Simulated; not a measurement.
YN (rock salt): measured values beside static-lattice DFT from the program (plane waves, PAW), each functional on its own relaxed cell.

Basis and source of the measured values:
- a, V: temperature not stated; as given in G. Soto, M.G. Moreno-Armenta, A. Reyes-Serrato, Computational Materials Science (2007), arXiv:cond-mat/0703568
- ΔH_f: room temperature; 298 K; as given in Rico Friedrich, Stefano Curtarolo, The Journal of Chemical Physics (2024), arXiv:2310.18187

```json
[
 {"quantity": "a (Å)", "measured": "4.877", "PBE": "4.906", "r²SCAN": "4.896"},
 {"quantity": "V (Å³/atom)", "measured": "14.50", "PBE": "14.76", "r²SCAN": "14.67"},
 {"quantity": "ΔH_f (eV/atom)", "measured": "-1.55", "PBE": "-1.69", "r²SCAN": "-1.97"}
]
```

Where the basis is not the static lattice, differences also hold thermal and zero-point effects, which the calculations leave out.

All cells were relaxed under the symmetry of their starts (and spin orders); stability against distortions was not tested throughout. Rows with no word on spin ran without spin polarisation. Spin–orbit coupling is left out wherever it is not named.

Potentials: the earlier of the program's two PAW sets. The files were generated under PBE; for other functionals the program regenerates the frozen cores, and for LDA and PBEsol the local potential too.

The program is a plane-wave DFT code.

Formation energies count from the lowest solids of the elements computed at the same level, not from gases.
